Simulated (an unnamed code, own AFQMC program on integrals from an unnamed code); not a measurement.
# C2H4 (singlet): quantum Monte Carlo beside coupled cluster at distance C1–C2 = 1.204 Å, 6-31G

How near does AFQMC come to the top of the ladder for C2H4 (singlet)?

Computed with the unnamed code, Gaussian basis, and an in-house AFQMC program on its integrals; all values are calculated. Level: 6-31G, frozen cores.

Plan: PBE (unrestricted); r2SCAN (unrestricted); PBE0 (unrestricted); B3LYP (unrestricted); wB97M-V (unrestricted); B2PLYP (unrestricted); CCSD(T) on RHF; CCSDT(Q) on RHF; Phaseless AFQMC, single-determinant trial on RHF; Free-projection AFQMC, CISD trial on RHF; UHF.

8 further runs of the same task are left out: 8 that didn't finish.

## Step 1: The geometry

The geometry derives from a PBE0/def2-TZVP stationary point (not a proven minimum). One bond is set to the value named and the two fragments are kept rigid.

6 atoms, charge 0, spin multiplicity 1.

Atoms are counted from 1 here; the program's logs count them from 0.

Bond lengths: C1–C2 1.204 Å, C1–H3 1.085 Å, C1–H4 1.085 Å, C2–H5 1.085 Å, C2–H6 1.085 Å. Angles: C2–C1–H3 121.7°, C2–C1–H4 121.7°, H3–C1–H4 116.7°, C1–C2–H5 121.7°, C1–C2–H6 121.7°, H5–C2–H6 116.7°.

## Step 2: PBE (unrestricted)

File in.yaml:

```yaml
crystal:
  periodic: [false, false, false]
  atoms:
    - {symbol: C, position_ang: [0.000000, 0.000000, 0.602000]}
    - {symbol: C, position_ang: [0.000000, 0.000000, -0.602000]}
    - {symbol: H, position_ang: [0.000000, 0.923180, 1.171486]}
    - {symbol: H, position_ang: [0.000000, -0.923180, 1.171486]}
    - {symbol: H, position_ang: [0.000000, 0.923180, -1.171486]}
    - {symbol: H, position_ang: [0.000000, -0.923180, -1.171486]}
basis:
  gaussian: {orbitals: 6-31G}
magnetization: {spin_polarized: true, initial_magnetization: 0}
hamiltonian: {xc: {name: PBE}}
output: {orbitals: {seedname: orbitals}}
```

Launch:

```console
> dft run in.yaml --threads 1 --pin off --events-out ev --progress --plain --max-ram 1382MiB
```

The program printed:

```text
Functional definition: PBE
  name "PBE"
  cite "Perdew, Burke & Ernzerhof, Phys. Rev. Lett. 77, 3865 (1996) doi:10.1103/PhysRevLett.77.3865"
  parent pbe
  parameter kappa = 0.804
  parameter beta = 0.06672455060314922
  exchange = pbe_x(kappa = kappa, mu = beta*pi^2/3)
  correlation = pbe_c(beta = beta)
382 factors; integrals over basis functions are off by at most 2.6e-4 eV
mean field evaluation 1: about -2128.1348 eV, gradient 3.3e1 eV
mean field evaluation 2: about -2124.2507 eV, gradient 4.2e1 eV
mean field evaluation 4: about -2134.0513 eV, gradient 7.4e-2 eV
mean field evaluation 8: about -2134.0425 eV, gradient 2.4e-4 eV
mean field -2134.04248640 eV, -78.4246148691 hartree, gradient 2.4e-5 eV, S^2 0.000000; 0 other end points of the search recorded, 0 dependent functions left out
reference -2134.04250197 eV, -78.4246154413 hartree; 8, 8 occupied and 18, 18 virtual orbitals, 382 factors
Total energy: -2134.04250197 eV, -78.4246154413 hartree
```

It took 0.69 s on 1 thread of Intel Xeon Platinum 8259CL at 2.50GHz (Skylake/Cascade Lake), shared host.

From the report: ⟨S²⟩ of the determinant 0.000 (pure singlet: 0.00).

## Step 3: r2SCAN (unrestricted)

Changes to in.yaml since step 2:

```diff
@@ -12,3 +12,2 @@
 magnetization: {spin_polarized: true, initial_magnetization: 0}
-hamiltonian: {xc: {name: PBE}}
-output: {orbitals: {seedname: orbitals}}
+hamiltonian: {xc: {name: r2SCAN}}
```

The command is unchanged.

The program printed:

```text
Functional definition: r2SCAN
  name "r2SCAN"
  cite "Furness, Kaplan, Ning, Perdew & Sun, J. Phys. Chem. Lett. 11, 8208 (2020) doi:10.1021/acs.jpclett.0c02405"
  cite "Furness, Kaplan, Ning, Perdew & Sun, J. Phys. Chem. Lett. 11, 9248 (2020) doi:10.1021/acs.jpclett.0c03077"
  parent r2scan
  parameter k0 = 0.174
  parameter k1 = 0.065
  parameter a1 = 4.9479
  exchange = r2scan_x(k0 = k0, k1 = k1, a1 = a1)
  correlation = r2scan_c
382 factors; integrals over basis functions are off by at most 2.6e-4 eV
mean field evaluation 1: about -2130.9807 eV, gradient 3.0e1 eV
mean field evaluation 2: about -2130.0126 eV, gradient 3.3e1 eV
mean field evaluation 4: about -2135.6695 eV, gradient 7.7e-2 eV
mean field evaluation 8: about -2135.6624 eV, gradient 5.3e-4 eV
mean field -2135.66241379 eV, -78.4841461027 hartree, gradient 2.0e-5 eV, S^2 0.000000; 0 other end points of the search recorded, 0 dependent functions left out
reference -2135.66241901 eV, -78.4841462947 hartree; 8, 8 occupied and 18, 18 virtual orbitals, 382 factors
Total energy: -2135.66241901 eV, -78.4841462947 hartree
```

Wall time 1.6 s (1 thread of Intel Xeon Platinum 8259CL at 2.50GHz (Skylake/Cascade Lake), shared host).

From the report: ⟨S²⟩ of the determinant 0.000 (pure singlet: 0.00).

## Step 4: PBE0 (unrestricted)

Changes to in.yaml since step 3:

```diff
@@ -12,2 +12,3 @@
 magnetization: {spin_polarized: true, initial_magnetization: 0}
-hamiltonian: {xc: {name: r2SCAN}}
+hamiltonian: {xc: {name: PBE0}}
+output: {orbitals: {seedname: orbitals}}
```

Same command.

The program printed:

```text
Functional definition: PBE0
  name "PBE0"
  cite "Adamo & Barone, J. Chem. Phys. 110, 6158 (1999) doi:10.1063/1.478522"
  cite "Perdew, Burke & Ernzerhof, Phys. Rev. Lett. 77, 3865 (1996) doi:10.1103/PhysRevLett.77.3865"
  parent pbe
  parameter a = 0.25
  parameter kappa = 0.804
  parameter beta = 0.06672455060314922
  exchange = (1 - a)*pbe_x(kappa = kappa, mu = beta*pi^2/3) + a*exact_x
  correlation = pbe_c(beta = beta)
382 factors; integrals over basis functions are off by at most 2.6e-4 eV
mean field evaluation 1: about -2130.9224 eV, gradient 2.6e1 eV
mean field evaluation 2: about -2131.2761 eV, gradient 2.4e1 eV
mean field evaluation 4: about -2134.4315 eV, gradient 1.3e-2 eV
mean field evaluation 8: about -2134.4249 eV, gradient 1.6e-4 eV
mean field -2134.42487642 eV, -78.4386674432 hartree, gradient 6.2e-6 eV, S^2 0.000000; 0 other end points of the search recorded, 0 dependent functions left out
reference -2134.42488798 eV, -78.4386678680 hartree; 8, 8 occupied and 18, 18 virtual orbitals, 382 factors
Total energy: -2134.42488798 eV, -78.4386678680 hartree
```

Wall time 0.96 s (1 thread of Intel Xeon Platinum 8259CL at 2.50GHz (Skylake/Cascade Lake), shared host).

From the report: ⟨S²⟩ of the determinant 0.000 (pure singlet: 0.00).

## Step 5: B3LYP (unrestricted)

Changes to in.yaml since step 4:

```diff
@@ -12,3 +12,2 @@
 magnetization: {spin_polarized: true, initial_magnetization: 0}
-hamiltonian: {xc: {name: PBE0}}
-output: {orbitals: {seedname: orbitals}}
+hamiltonian: {xc: {name: B3LYP}}
```

The command is unchanged.

The program printed (excerpt; [...] marks lines left out):

```text
Functional definition: B3LYP
  name "B3LYP"
  cite "Stephens, Devlin, Chabalowski & Frisch, J. Phys. Chem. 98, 11623 (1994) doi:10.1021/j100096a001"
  cite "Becke, Phys. Rev. A 38, 3098 (1988) doi:10.1103/PhysRevA.38.3098"
  cite "Lee, Yang & Parr, Phys. Rev. B 37, 785 (1988) doi:10.1103/PhysRevB.37.785"
  cite "Vosko, Wilk & Nusair, Can. J. Phys. 58, 1200 (1980) doi:10.1139/p80-159"
[...]
382 factors; integrals over basis functions are off by at most 2.6e-4 eV
[...]
mean field -2137.33970155 eV, -78.5457852913 hartree, gradient 2.1e-5 eV, S^2 0.000000; 0 other end points of the search recorded, 0 dependent functions left out
reference -2137.33983920 eV, -78.5457903498 hartree; 8, 8 occupied and 18, 18 virtual orbitals, 382 factors
Total energy: -2137.33983920 eV, -78.5457903498 hartree
```

Run time: 0.87 s. Hardware: 1 thread of Intel Xeon Platinum 8259CL at 2.50GHz (Skylake/Cascade Lake), shared host.

From the report: ⟨S²⟩ of the determinant 0.000 (pure singlet: 0.00).

## Step 6: wB97M-V (unrestricted)

Changes to in.yaml since step 5:

```diff
@@ -12,2 +12,3 @@
 magnetization: {spin_polarized: true, initial_magnetization: 0}
-hamiltonian: {xc: {name: B3LYP}}
+hamiltonian: {xc: {name: wB97M-V}}
+output: {orbitals: {seedname: orbitals}}
```

Launched as before.

The program printed (excerpt; [...] marks lines left out):

```text
Functional definition: wB97M-V
  name "wB97M-V"
  cite "Mardirossian & Head-Gordon, J. Chem. Phys. 144, 214110 (2016) doi:10.1063/1.4952647"
  cite "Becke, J. Chem. Phys. 107, 8554 (1997) doi:10.1063/1.475007"
  cite "Vydrov & Van Voorhis, J. Chem. Phys. 133, 244103 (2010) doi:10.1063/1.3521275"
  # Of w^i u^j: cxij and so on, Table III.
[...]
  gx(w, u) = 1 - cx + cx01*u + cx10*w
  gss(w, u) = css00 + css04*u^4 + css10*w + css20*w^2 + css43*w^4*u^3
  gos(w, u) = cos00 + cos10*w + (cos20 + cos21*u)*w^2 + (cos60 + cos61*u)*w^6
[...]
      + integral(e_c_pw_mod_opposite_spin*gos(b97_w_opposite, b97_u_opposite)) + vv10(b, c)
382 factors; integrals over basis functions are off by at most 2.6e-4 eV
130 factors; integrals over basis functions are off by at most 4.7e-6 eV
[...]
mean field -2135.83462941 eV, -78.4904749103 hartree, gradient 5.9e-5 eV, S^2 0.000000; 0 other end points of the search recorded, 0 dependent functions left out
reference -2135.83465080 eV, -78.4904756960 hartree; 8, 8 occupied and 18, 18 virtual orbitals, 382 factors
Total energy: -2135.83465080 eV, -78.4904756960 hartree
```

Wall time 3 s (1 thread of Intel Xeon Platinum 8259CL at 2.50GHz (Skylake/Cascade Lake), shared host).

From the report: ⟨S²⟩ of the determinant 0.000 (pure singlet: 0.00).

## Step 7: B2PLYP (unrestricted)

Changes to in.yaml since step 6:

```diff
@@ -12,3 +12,3 @@
 magnetization: {spin_polarized: true, initial_magnetization: 0}
-hamiltonian: {xc: {name: wB97M-V}}
-output: {orbitals: {seedname: orbitals}}
+hamiltonian: {xc: {name: B2PLYP}}
+correlation: {electrons: outside_noble_gas}
```

Same command.

The program printed (excerpt; [...] marks lines left out):

```text
Functional definition: B2PLYP
  name "B2PLYP"
  cite "Grimme, J. Chem. Phys. 124, 034108 (2006) doi:10.1063/1.2148954"
  cite "Becke, Phys. Rev. A 38, 3098 (1988) doi:10.1103/PhysRevA.38.3098"
  cite "Lee, Yang & Parr, Phys. Rev. B 37, 785 (1988) doi:10.1103/PhysRevB.37.785"
[...]
382 factors; integrals over basis functions are off by at most 2.6e-4 eV
[...]
mean field -2132.04321819 eV, -78.3511431178 hartree, gradient 5.6e-7 eV, S^2 0.000000; 0 other end points of the search recorded, 0 dependent functions left out
2 core orbitals not correlated: weight in the atoms' cores, before any rotation towards them, 1.000 or more for the frozen orbitals, at most 0.000 for the correlated occupied ones
reference -2132.04330460 eV, -78.3511462931 hartree; 6, 6 occupied and 18, 18 virtual orbitals, 382 factors
second order -5.80935156 eV of doubles, -0.00000000 eV of singles
Total energy: -2133.61182952 eV, -78.4087885208 hartree
```

Wall time 1.1 s (1 thread of Intel Xeon Platinum 8259CL at 2.50GHz (Skylake/Cascade Lake), shared host).

From the report: ⟨S²⟩ of the determinant 0.000 (pure singlet: 0.00).

## Step 8: CCSD(T) on RHF

Changes to in.yaml since step 7:

```diff
@@ -11,4 +11,3 @@
   gaussian: {orbitals: 6-31G}
-magnetization: {spin_polarized: true, initial_magnetization: 0}
-hamiltonian: {xc: {name: B2PLYP}}
-correlation: {electrons: outside_noble_gas}
+magnetization: {spin_polarized: false}
+correlation: {method: ccsd_t, electrons: outside_noble_gas, hamiltonian_folder: ham}
```

Launched as before.

The program printed (excerpt; [...] marks lines left out):

```text
Functional definition: HF
  name "HF"
  cite "Fock, Z. Phys. 61, 126 (1930) doi:10.1007/BF01340294"
  parent pbe
[...]
382 factors; integrals over basis functions are off by at most 2.6e-4 eV
[...]
mean field -2121.96891534 eV, -77.9809193167 hartree, gradient 7.9e-6 eV, S^2 0.000000; 0 other end points of the search recorded, 0 dependent functions left out
2 core orbitals not correlated: weight in the atoms' cores, before any rotation towards them, 1.000 or more for the frozen orbitals, at most 0.000 for the correlated occupied ones
reference -2121.96891534 eV, -77.9809193167 hartree; 6, 6 occupied and 18, 18 virtual orbitals, 382 factors
second order -4.66218013 eV of doubles, -0.00000000 eV of singles
cycle   1  -5.11727738 eV  change   -4.6e-1 eV  update   5.6e-2
[...]
cycle   8  -5.38538716 eV  change   -1.7e-6 eV  update   4.3e-6
perturbative correction -0.11801208 eV, -0.0043368641 hartree
Total energy: -2127.47231459 eV, -78.1831655086 hartree
```

It took 0.42 s on 1 thread of Intel Xeon Platinum 8259CL at 2.50GHz (Skylake/Cascade Lake), shared host.

From the report: correlation -5.5034 eV; T1 0.008; largest double amplitude 0.13.

This run also writes the integrals to the folder ham.

## Step 9: CCSDT(Q) on RHF

Changes to in.yaml since step 8:

```diff
@@ -12,2 +12,2 @@
 magnetization: {spin_polarized: false}
-correlation: {method: ccsd_t, electrons: outside_noble_gas, hamiltonian_folder: ham}
+correlation: {method: ccsdt_q, electrons: outside_noble_gas}
```

Same command.

The program printed (excerpt; [...] marks lines left out):

```text
Functional definition: HF
  name "HF"
  cite "Fock, Z. Phys. 61, 126 (1930) doi:10.1007/BF01340294"
  parent pbe
[...]
617 factors; integrals over basis functions are off by at most 9.8e-8 eV
[...]
mean field -2121.96899478 eV, -77.9809222361 hartree, gradient 8.1e-6 eV, S^2 0.000000; 0 other end points of the search recorded, 0 dependent functions left out
2 core orbitals not correlated: weight in the atoms' cores, before any rotation towards them, 1.000 or more for the frozen orbitals, at most 0.000 for the correlated occupied ones
reference -2121.96899478 eV, -77.9809222361 hartree; 6, 6 occupied and 18, 18 virtual orbitals, 617 factors
second order -4.66226354 eV of doubles, -0.00000000 eV of singles
cycle   1  -5.11730924 eV  change   -4.6e-1 eV  update   6.2e-2
[...]
cycle  12  -5.51247266 eV  change   -7.0e-7 eV  update   2.1e-7
perturbative correction -0.00740766 eV, -0.0002722263 hartree
Total energy: -2127.48887509 eV, -78.1837740960 hartree
```

Wall time 2.4 s (1 thread of Intel Xeon Platinum 8259CL at 2.50GHz (Skylake/Cascade Lake), shared host).

From the report: correlation -5.5199 eV; T1 0.008; largest double amplitude 0.14.

## Step 10: Phaseless AFQMC, single-determinant trial on RHF

It reads the integrals that the CCSD(T) run on this determinant wrote.

Launch:

```console
> afqmc ham --method phaseless --trial hf --walkers 360 --populations 1 --least-time 40 --time-step 0.005 --steps-per-block 20 --equilibration-blocks 112 --max-blocks 600 --target-error 0.00126 --factor-cut 1e-05 --seed 343 --taylor-order 6
```

The program printed:

```text
orbitals 24  electrons 6 6  factors 178 of 382
reference energy -77.98091932 Eh
CCSD correlation -0.19790929 Eh in 8 cycles, weight of the determinant in the CISD state 0.9078
energy of the start -77.980919 Eh
 block  time / (1/Eh)  mean weight  energy / Eh
     1     0.100  1.0009  -78.022501
     2     0.200  1.0015  -78.056802
     3     0.300  1.0021  -78.083329
     4     0.400  1.0011  -78.105284
     5     0.500  1.0012  -78.115255
     6     0.600  1.0009  -78.119757
     7     0.700  1.0008  -78.128160
     8     0.800  1.0010  -78.128707
     9     0.900  1.0002  -78.138909
    10     1.000  1.0009  -78.138980
    18     1.800  1.0005  -78.180689
    35     3.500  0.9999  -78.189036
    52     5.200  0.9999  -78.172584
    69     6.900  0.9993  -78.173120
    86     8.600  0.9998  -78.188385
   103    10.300  0.9999  -78.182762
   120    12.000  0.9998  -78.192921
   137    13.700  0.9998  -78.178526
   154    15.400  1.0004  -78.176872
   171    17.100  0.9996  -78.217863
   188    18.800  0.9998  -78.182940
   205    20.500  1.0002  -78.162034
   222    22.200  0.9995  -78.187072
   239    23.900  1.0000  -78.181819
   256    25.600  1.0001  -78.179829
   273    27.300  0.9998  -78.184824
   290    29.000  0.9996  -78.198542
   307    30.700  1.0005  -78.189089
   324    32.400  0.9999  -78.165865
   341    34.100  1.0003  -78.201305
   358    35.800  1.0003  -78.176634
   375    37.500  1.0001  -78.186674
   392    39.200  1.0000  -78.195115
   409    40.900  0.9989  -78.201418
   426    42.600  1.0000  -78.185567
   443    44.300  1.0009  -78.181840
   460    46.000  1.0005  -78.192935
   477    47.700  1.0002  -78.175651
   494    49.400  0.9997  -78.182863
   511    51.100  0.9992  -78.194217
   528    52.800  1.0002  -78.189821
   545    54.500  0.9990  -78.190522
   562    56.200  0.9997  -78.198554
   579    57.900  1.0002  -78.185908
   596    59.600  0.9998  -78.176287
   613    61.300  1.0004  -78.188732
   630    63.000  1.0009  -78.194897
   647    64.700  0.9993  -78.175182
   664    66.400  0.9993  -78.184486
   681    68.100  0.9988  -78.187840
   698    69.800  0.9997  -78.197374
blocks merged  error / Eh  count
     1  0.000533  600
     2  0.000717  300
     4  0.000952  150
     8  0.001186  75
    16  0.001431  37
    32  0.001135  18
    64  0.001202  9
energy -78.187420 +/- 0.001431 Eh
```

Energy -2127.5881 ± 0.0389 eV. Caveats: constraint bias not in the error.

## Step 11: Free-projection AFQMC, CISD trial on RHF

It reads the integrals that the CCSD(T) run on this determinant wrote.

Launch:

```console
> afqmc ham --method free --trial cisd --walkers 180 --time-step 0.03 --max-blocks 80 --target-error 0.00042 --factor-cut 1e-05 --seed 2584 --times 0,0.21,0.42,0.81,1.2,1.8,2.4,3 --taylor-order 8
```

The program printed:

```text
orbitals 24  electrons 6 6  factors 178 of 382
reference energy -77.98091932 Eh
CCSD correlation -0.19790929 Eh in 8 cycles, weight of the determinant in the CISD state 0.9078
repeat  energy at the last time / Eh  error
    10  -78.185399  0.000634
    20  -78.184486  0.000437
    30  -78.184105  0.000336
time / (1/Eh)  energy / Eh  error  mean overlap
  0.00  -78.178566  0.000367  1.1016
  0.21  -78.181122  0.000238  1.1037
  0.42  -78.182288  0.000247  1.1119
  0.81  -78.183122  0.000251  1.1109
  1.20  -78.183651  0.000216  1.0977
  1.80  -78.183541  0.000231  1.1114
  2.40  -78.183808  0.000285  1.1263
  3.00  -78.184071  0.000326  1.1235
energy -78.184071 +/- 0.000326 Eh
```

Energy -2127.4970 ± 0.0089 eV. Caveats: remainder of the start not in the error.

## Step 12: UHF

Changes to in.yaml since step 9:

```diff
@@ -11,3 +11,4 @@
   gaussian: {orbitals: 6-31G}
-magnetization: {spin_polarized: false}
-correlation: {method: ccsdt_q, electrons: outside_noble_gas}
+magnetization: {spin_polarized: true, initial_magnetization: 0}
+hamiltonian: {xc: hf}
+output: {orbitals: {seedname: orbitals}}
```

Launch:

```console
> dft run in.yaml --threads 1 --pin off --events-out ev --progress --plain --max-ram 1382MiB
```

The program printed:

```text
Functional definition: HF
  name "HF"
  cite "Fock, Z. Phys. 61, 126 (1930) doi:10.1007/BF01340294"
  parent pbe
  exchange = exact_x
  correlation = 0
382 factors; integrals over basis functions are off by at most 2.6e-4 eV
mean field evaluation 1: about -2120.9197 eV, gradient 1.4e1 eV
mean field evaluation 2: about -2120.9215 eV, gradient 1.4e1 eV
mean field evaluation 4: about -2121.9630 eV, gradient 9.9e-1 eV
mean field evaluation 8: about -2121.9689 eV, gradient 1.5e-5 eV
mean field evaluation 16: about -2121.9663 eV, gradient 1.8e-1 eV
mean field -2121.96891534 eV, -77.9809193167 hartree, gradient 1.7e-5 eV, S^2 0.000000; 0 other end points of the search recorded, 0 dependent functions left out
reference -2121.96891534 eV, -77.9809193167 hartree; 8, 8 occupied and 18, 18 virtual orbitals, 382 factors
Total energy: -2121.96891534 eV, -77.9809193167 hartree
```

It took 0.27 s on 1 thread of Intel Xeon Platinum 8259CL at 2.50GHz (Skylake/Cascade Lake), shared host.

From the report: ⟨S²⟩ of the determinant 0.000 (pure singlet: 0.00).

## Step 13: AFQMC on the ladder

On the RHF determinant, counted from CCSDT(Q) (a yardstick, not exact):

```
                                                             level  energy (eV)  from CCSDT(Q) (meV)  statistical error (meV)
                                                                HF   -2121.9689              +5520.0                                  
                                                               MP2   -2126.6311               +857.8                                  
                                                              CCSD   -2127.3543               +134.6                                  
                                                           CCSD(T)   -2127.4723                +16.6                                  
                                                          CCSDT(Q)   -2127.4889                  0.0                                  
Phaseless AFQMC, single-determinant trial, step 0.005, 360 walkers   -2127.5881                -99.2                     38.9
         Free-projection AFQMC, CISD trial, step 0.03, 180 walkers   -2127.4970                 -8.1                      8.9
```

The functionals' totals stand on their own zeros and serve differences with other points: PBE -2134.043 eV; r2SCAN -2135.662 eV; PBE0 -2134.425 eV; B3LYP -2137.340 eV; wB97M-V -2135.835 eV; B2PLYP -2133.612 eV.

## Step 14: Summary of results

| quantity | value |
| --- | --- |
| CCSD(T) on RHF from CCSDT(Q) | +16.6 meV |
| Phaseless AFQMC, single-determinant trial on RHF from CCSDT(Q) | -99.2 ± 38.9 meV |
| Free-projection AFQMC, CISD trial on RHF from CCSDT(Q) | -8.1 ± 8.9 meV |

**Reading.** Free projection has no constraint; at the last time it gives -8.1 ± 8.9 meV. Error bars are statistical and leave out the constraint, the time step and what remains of the start.
